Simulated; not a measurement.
GaS (P6₃/mmc, No. 194), treated with r²SCAN (plane waves, PAW).

Settings: plane-wave cutoff 560 eV, 12×12×4 k mesh (along the axes of the cell as run), Fermi–Dirac smearing 0.01 eV, scalar-relativistic PAW data made under PBE.

Cell (relaxed at this level):

```
CELL_PARAMETERS angstrom
      3.59455     0.00000     0.00000
     -1.79727     3.11297     0.00000
      0.00000     0.00000    16.12181
ATOMIC_POSITIONS crystal
  Ga 0.33333 0.66667 0.17419
  Ga 0.66667 0.33333 0.67419
  Ga 0.33333 0.66667 0.32581
  Ga 0.66667 0.33333 0.82581
  S  0.33333 0.66667 0.60802
  S  0.66667 0.33333 0.10802
  S  0.33333 0.66667 0.89198
  S  0.66667 0.33333 0.39198
```

Task: Give the computed band gap.

Result: 
- band gap: 2.12 eV (on the SCF k mesh)

Measured, for comparison: band gap 2.5 eV (temperature not stated, no zero-point or thermal correction, compiled measured gap; kind and temperature not stated; as tabulated in Kothakonda et al. (2022), arXiv:2208.02841).

Note: the cell comes from a level without a dispersion term, which matters for the spacing of layers, chains or molecules; the cell has widely spaced layers and the level no dispersion term, so their spacing and the moduli can rest on weak binding.

Spin–orbit coupling is not included.

The computed numbers hold no vibrational or temperature effects.

The result took roughly 8 core-minutes.

The program is an electronic-structure code.
